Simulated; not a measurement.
# Data sheet: Li2Se (DFT)

Li2Se:
```
CELL_PARAMETERS angstrom
      0.00000     3.00311     3.00311
      3.00311     0.00000     3.00311
      3.00311     3.00311     0.00000
ATOMIC_POSITIONS crystal
  Li 0.25000 0.25000 0.25000
  Li 0.75000 0.75000 0.75000
  Se 0.00000 0.00000 0.00000
```

Space group Fm-3m (No. 225), anti-fluorite; conventional cell a = b = c = 6.0062 Å, α = β = γ = 90.00°.

Method: plane-wave PAW PBE. Geometry: relaxed at this level of theory. Other levels are named where they apply.

### Cell and energy

```yaml
volume_per_atom: 18.06 Å³
density: 2.85 g/cm³
Formation energy from the elements (no fitted shifts): -1.27 eV/atom
```

### Electronic structure

```yaml
band_gap: 2.98 eV (indirect)
valence_band_maximum: at Γ
conduction_band_minimum: at X (3 equivalent valleys)
smallest_direct_gap_on_the_standard_path: 3.38 eV
electron_effective_mass: 0.32, 0.32, 0.63 mₑ (principal values)
Electron effective mass with spin–orbit coupling: 0.32, 0.32, 0.63 mₑ (principal values)
Hole effective mass, band 1 of 3 at the edge: 0.83 along [100], 6.1 along [110], 1.9 along [111] (mₑ)
Hole effective mass, band 2 of 3 at the edge: 0.83 along [100], 0.83 along [110], 1.9 along [111] (mₑ)
Hole effective mass, band 3 of 3 at the edge: 0.36 along [100], 0.26 along [110], 0.24 along [111] (mₑ)
Hole effective mass with spin–orbit coupling, band 1 of 2 at the edge: 0.80 along [100], 1.5 along [110], 1.9 along [111] (mₑ)
Hole effective mass with spin–orbit coupling, band 2 of 2 at the edge: 0.42 along [100], 0.34 along [110], 0.32 along [111] (mₑ)
HSE06 gap on the PBE cell: 3.82 eV
Gap with spin–orbit coupling: 2.85 eV
```

### Mechanics

```yaml
Bulk modulus (Birch–Murnaghan fit): 33.7 GPa
Pressure derivative B′: 3.9
```

### Charges

```yaml
bader_charges: Li +0.86, Se -1.72 e
```

Measured values beside these (the calculation is for a static lattice, so differences also hold thermal and zero-point effects unless the basis says static lattice):

```tsv
quantity	measured	PBE	basis and source
a (Å)	6.002	6.006	temperature not stated; as given in Syrotyuk, Shved, Condensed Matter Physics (2015), arXiv:1510.06546
ΔH_f (eV/atom)	-1.45	-1.27	room temperature; 298 K; as given in Yubo Zhang, Daniil A. Kitchaev, Julia Yang et al., npj Computational Materials (2018), doi:10.1038/s41524-018-0065-z
```

The cell was relaxed with PBE under the symmetry of its start. The references are the lowest solids computed at this level, not always the standard phases. Scalar-relativistic: spin–orbit coupling is off unless named, which matters more the heavier the elements.

Potentials: the later of the program's two PAW sets.
